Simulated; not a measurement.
According to PBEsol in a plane-wave PAW code, Ru in the hcp (Mg type) structure (P6_3/mmc) relaxes to a = 2.690 Å, c = 4.251 Å. Ru has 12 nearest neighbours from 2.63 Å (anticuboctahedral).

Electronic character: metallic (no gap). Gap from PBEsol with spin–orbit coupling: none (metallic).

An equation-of-state fit gives a bulk modulus of 347 GPa. The relaxed-ion elastic constants in GPa are C11 = 629, C12 = 204, C13 = 189, C33 = 707, C44 = 205. The elastic constants imply a Debye temperature near 577 K. The highest mode at Γ lies at 263 cm⁻¹.

Measured, for comparison: V (Å³/atom) 13.45 [static lattice; 0 K; as given in K. Lejaeghere, V. Van Speybroeck, G. Van Oost et al., Critical reviews in solid state and materials sciences (2013), arXiv:1204.2733] against 13.32; B₀ (GPa) 318 [static lattice; 0 K; as given in Vázquez-Parga, Fernández-Martínez, Viñes, J. Chem. Theory Comput. (2023), doi:10.1021/acs.jctc.3c00612] against 347; C11 (GPa) 563 [temperature not stated; as given in Michael J. Mehl, Dimitrios A. Papaconstantopoulos, Physical review. B, Condensed matter (1996), arXiv:mtrl-th/9602003] against 629. The calculation is for a static lattice.

The cell was relaxed with PBEsol under the symmetry of its start. The run is not spin-polarised. As this level gives no gap, shear constants depend on the k-mesh and smearing (Fermi–Dirac, 0.1 eV here). As this level gives no gap, phonon frequencies hold no LO–TO term and depend on the k-mesh and smearing (Fermi–Dirac, 0.1 eV here). Axis ratios of metals converge slowly with the k-mesh, so a and c are less sure than the volume. Scalar-relativistic: spin–orbit coupling is off unless named, which matters more the heavier the elements.

Potentials: the earlier of the program's two PAW sets. The files were generated under PBE; for other functionals the program regenerates the frozen cores, and for LDA and PBEsol the local potential too.
